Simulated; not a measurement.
Question: SrVO₃ (cubic perovskite, space group No. 221) is relaxed with DFT-HSE06 with PAW potentials. What lattice parameters of the conventional cell result?

Answer: a = 3.825 Å.

These are the values of the symmetrised cell.

Question: Is it a metal or does it have a gap at this level?

Answer: No gap at this level.

Measured, for comparison: a (Å) 3.842 [temperature not stated; as given in Samuel D. Marks, Lin Lin, Peng Zuo et al., Physical Review Materials (2021), arXiv:2103.05797] against 3.825. The calculation is for a static lattice and a ferromagnetic state, whereas real SrVO₃ is a paramagnetic metal without magnetic order.

Space group Pm-3m (cubic perovskite). Symmetry was held in the HSE06 relaxation. Magnetic state: ferromagnetic, chosen from 3 collinear starts compared on coarse meshes with r²SCAN (ties went to the first, and starts can fall back to one state), not a proven ground state. Other orbital occupations within this spin state were not tried. The hybrid run found no gap, on a coarse k-mesh. Scalar-relativistic: spin–orbit coupling is off unless named, which matters more the heavier the elements.

Potentials: the later of the program's two PAW sets.
